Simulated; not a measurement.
# SiCN (quartet): one geometry, many settings at distance N2–Si3 = 1.900 Å

Aim: run SiCN (quartet) at one geometry under a spread of methods and options, and see what each costs and gives.

The runs use an electronic-structure code, Gaussian basis; the settings change from run to run.

25 further runs of the same task are left out: 5 for a known fault of the program, 2 for a mislabelled method, 11 that didn't finish, 7 set aside as unsound or not needed.

### Step 1. What is computed

The geometry derives from a PBE0/def2-TZVP stationary point (not a proven minimum). One bond is set to the value named and the two fragments are kept rigid.

3 atoms, charge 0, spin multiplicity 4.

Atoms are counted from 1 here; the program's logs count them from 0.

Bond lengths: C1–N2 1.181 Å, N2–Si3 1.900 Å. Angles: C1–N2–Si3 180.0°.

### Step 2. BCCD(T) on ROHF/cc-pVDZ

in.yaml reads:

```yaml
crystal:
  periodic: [false, false, false]
  atoms:
    - {symbol: C, position_ang: [0.000000, 0.000000, -1.420733]}
    - {symbol: N, position_ang: [0.000000, 0.000000, -0.239633]}
    - {symbol: Si, position_ang: [0.000000, 0.000000, 1.660367]}
basis:
  gaussian: {orbitals: cc-pVDZ}
magnetization: {spin_polarized: false, initial_magnetization: 3}
correlation: {method: bccd_t, electrons: outside_noble_gas}
scf: {lower_state_search: off}
```

Started as:

```bash
$ dft run in.yaml --threads 1 --pin off --events-out ev --progress --plain --max-ram 2393MiB
```

Standard output, shortened:

```text
Functional definition: HF
  name "HF"
  cite "Fock, Z. Phys. 61, 126 (1930) doi:10.1007/BF01340294"
  parent pbe
[...]
456 factors; integrals over basis functions are off by at most 9.8e-4 eV
[...]
mean field -10370.39381131 eV, -381.1049432601 hartree, gradient 1.9e-6 eV, S^2 3.750000; 0 other end points of the search recorded, 0 dependent functions left out
7 core orbitals not correlated: weight in the atoms' cores, before any rotation towards them, 1.000 or more for the frozen orbitals, at most 0.000 for the correlated occupied ones
reference -10370.39381131 eV, -381.1049432601 hartree; 8, 5 occupied and 31, 34 virtual orbitals, 456 factors
second order -8.14442316 eV of doubles, -0.01688507 eV of singles
cycle   1  -8.18753360 eV  change   -2.6e-2 eV  update   1.0e-1
[...]
cycle  16  -8.66899602 eV  change    8.5e-6 eV  update   4.9e-6
perturbative correction -0.51178854 eV, -0.0188078818 hartree
Total energy: -10379.57459586 eV, -381.4423308697 hartree
Checks for a lower state left out: stability, starts, cluster_reference, orbital_swaps, neighbouring_geometries, increment
```

It took 0.99 s on 1 thread of Intel Xeon 6975P-C, shared host.

From the report: correlation -9.1808 eV; largest double amplitude 0.07.

### Step 3. NEVPT4(SD)(3,5)/STO-3G

in.yaml reads:

```yaml
crystal:
  periodic: [false, false, false]
  atoms:
    - {symbol: C, position_ang: [0.000000, 0.000000, -1.420733]}
    - {symbol: N, position_ang: [0.000000, 0.000000, -0.239633]}
    - {symbol: Si, position_ang: [0.000000, 0.000000, 1.660367]}
basis:
  gaussian: {orbitals: STO-3G}
magnetization: {spin_polarized: false, initial_magnetization: 3}
correlation: {method: fic_nevpt4_sd, electrons: valence, active_space: {window: {electrons: 3, orbitals: 5}, states: [{multiplicity: 4, weights: [1, 1, 1, 1]}], root: 0}}
```

Same command.

Standard output, shortened:

```text
Functional definition: HF
  name "HF"
  cite "Fock, Z. Phys. 61, 126 (1930) doi:10.1007/BF01340294"
  parent pbe
[...]
321 factors; integrals over basis functions are off by at most 3.6e-8 eV
[...]
mean field -10246.25322454 eV, -376.5428608421 hartree, gradient 1.4e-6 eV, S^2 3.750000; 5 other end points of the search recorded, 0 dependent functions left out
reference -10246.25322454 eV, -376.5428608421 hartree; 15, 12 occupied and 4, 7 virtual orbitals, 321 factors
state -10244.62670071 eV, -376.4830871939 hartree
state -10242.88878811 eV, -376.4192200838 hartree
state -10242.88878811 eV, -376.4192200838 hartree
state -10242.84977746 eV, -376.4177864688 hartree
state -10244.62670071 eV, -376.4830871939 hartree; corrected -10249.08644947 eV, -376.6469799377 hartree
state -10242.88878811 eV, -376.4192200838 hartree; corrected -10246.38456896 eV, -376.5476876603 hartree
state -10242.88878811 eV, -376.4192200838 hartree; corrected -10246.38456896 eV, -376.5476876603 hartree
state -10242.84977746 eV, -376.4177864688 hartree; corrected -10246.32630509 eV, -376.5455465026 hartree
Total energy: -10249.08644947 eV, -376.6469799377 hartree
```

It took 0.54 s on 1 thread of Intel Xeon 6975P-C, shared host.

From the report: 4 determinants; active occupations (of the averaged states) 1.00, 0.60, 0.60, 0.40, 0.40.

### Step 4. MP2 on ROHF/cc-pVDZ

in.yaml reads:

```yaml
crystal:
  periodic: [false, false, false]
  atoms:
    - {symbol: C, position_ang: [0.000000, 0.000000, -1.420733]}
    - {symbol: N, position_ang: [0.000000, 0.000000, -0.239633]}
    - {symbol: Si, position_ang: [0.000000, 0.000000, 1.660367]}
basis:
  gaussian: {orbitals: cc-pVDZ}
magnetization: {spin_polarized: false, initial_magnetization: 3}
correlation: {method: mp2, electrons: valence}
accuracy: high
scf: {lower_state_search: light}
```

Launched as before.

Standard output, shortened:

```text
Functional definition: HF
  name "HF"
  cite "Fock, Z. Phys. 61, 126 (1930) doi:10.1007/BF01340294"
  parent pbe
[...]
917 factors; integrals over basis functions are off by at most 3.0e-9 eV
[...]
mean field -10370.39389819 eV, -381.1049464531 hartree, gradient 1.9e-8 eV, S^2 3.750000; 6 other end points of the search recorded, 0 dependent functions left out
[...]
7 core orbitals not correlated: weight in the atoms' cores, before any rotation towards them, 1.000 or more for the frozen orbitals, at most 0.000 for the correlated occupied ones
reference -10370.39389819 eV, -381.1049464531 hartree; 8, 5 occupied and 31, 34 virtual orbitals, 917 factors
second order -8.14441730 eV of doubles, -0.01688516 eV of singles
Total energy: -10378.55520065 eV, -381.4048687864 hartree
```

Run time: 1.4 s. Hardware: 1 thread of Intel Xeon 6975P-C, shared host.

### Step 5. CCSD(T) on ROHF/cc-pVDZ

Edit in.yaml of step 4 so:

```diff
@@ -9,4 +9,2 @@
 magnetization: {spin_polarized: false, initial_magnetization: 3}
-correlation: {method: mp2, electrons: valence}
-accuracy: high
-scf: {lower_state_search: light}
+correlation: {method: ccsd_t, electrons: valence}
```

The command is unchanged.

Standard output, shortened:

```text
Functional definition: HF
  name "HF"
  cite "Fock, Z. Phys. 61, 126 (1930) doi:10.1007/BF01340294"
  parent pbe
[...]
456 factors; integrals over basis functions are off by at most 9.8e-4 eV
[...]
mean field -10370.39381131 eV, -381.1049432601 hartree, gradient 1.9e-6 eV, S^2 3.750000; 8 other end points of the search recorded, 0 dependent functions left out
[...]
determinant -10370.39381131 eV, -381.1049432601 hartree, with singles and doubles -10379.07432980 eV, -381.4239464311 hartree
determinant -10368.77112353 eV, -381.0453105841 hartree, with singles and doubles -10378.67424900 eV, -381.4092437327 hartree
determinant -10368.61509858 eV, -381.0395767732 hartree, with singles and doubles -10378.88485522 eV, -381.4169833686 hartree
determinant -10368.00381014 eV, -381.0171123372 hartree, with singles and doubles -10376.71982537 eV, -381.3374199891 hartree
determinant -10366.94145987 eV, -380.9780716848 hartree, with singles and doubles -10375.75081573 eV, -381.3018095416 hartree
determinant -10370.39381131 eV, -381.1049432601 hartree, with singles and doubles -10379.10063565 eV, -381.4249131531 hartree
determinant -10368.77112353 eV, -381.0453105841 hartree, with singles and doubles -10378.80840495 eV, -381.4141738729 hartree
determinant -10368.61509858 eV, -381.0395767732 hartree, with singles and doubles -10378.98542046 eV, -381.4206790731 hartree
7 core orbitals not correlated: weight in the atoms' cores, before any rotation towards them, 1.000 or more for the frozen orbitals, at most 0.000 for the correlated occupied ones
reference -10370.39381131 eV, -381.1049432601 hartree; 8, 5 occupied and 31, 34 virtual orbitals, 456 factors
second order -8.14442316 eV of doubles, -0.01688507 eV of singles
cycle   1  -8.70682699 eV  change   -2.6e-6 eV  update   3.4e-6
perturbative correction -0.44969934 eV, -0.0165261459 hartree
Total energy: -10379.55033764 eV, -381.4414393963 hartree
```

Run time: 4.1 s. Hardware: 1 thread of Intel Xeon 6975P-C, shared host.

From the report: correlation -9.1565 eV; T1 0.048; largest double amplitude 0.07.

### Step 6. All runs side by side

| level | correlated | functions | energy (eV) | time |
| --- | --- | --- | --- | --- |
| BCCD(T) on ROHF/cc-pVDZ | outside noble gas | 46 | -10379.5746 | 0.99 s |
| NEVPT4(SD)(3,5)/STO-3G (lowest root of an average) | valence | 19 | -10249.0864 | 0.54 s |
| MP2 on ROHF/cc-pVDZ | valence | 46 | -10378.5552 | 1.4 s |
| CCSD(T) on ROHF/cc-pVDZ | valence | 46 | -10379.5503 | 4.1 s |

### Step 7. Summary of results

| quantity | value |
| --- | --- |
| runs | 4 |
| quickest | NEVPT4(SD)(3,5)/STO-3G (lowest root of an average), 0.54 s |
| slowest | CCSD(T) on ROHF/cc-pVDZ, 4.1 s |

Total energies in different bases, with other cores or another treatment of relativity can't be set against each other. CCSD(T) on ROHF/cc-pVDZ took 8 times as long as NEVPT4(SD)(3,5)/STO-3G (lowest root of an average); the jobs differ in more than the method.
